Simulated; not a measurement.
### Question
AlCo (CsCl type, space group No. 221) is relaxed with PBE in a plane-wave PAW code. What lattice parameters of the conventional cell result?

### Answer
a = 2.852 Å.

Measured, for comparison: a (Å) 2.861 [room temperature; as given in arXiv:1910.09660] against 2.852. The calculation is for a static lattice.

Space group Pm-3m (CsCl type). The cell was relaxed with PBE under the symmetry of its start. The workflow began spin-polarised and lost its moments.

Potentials: the later of the program's two PAW sets.
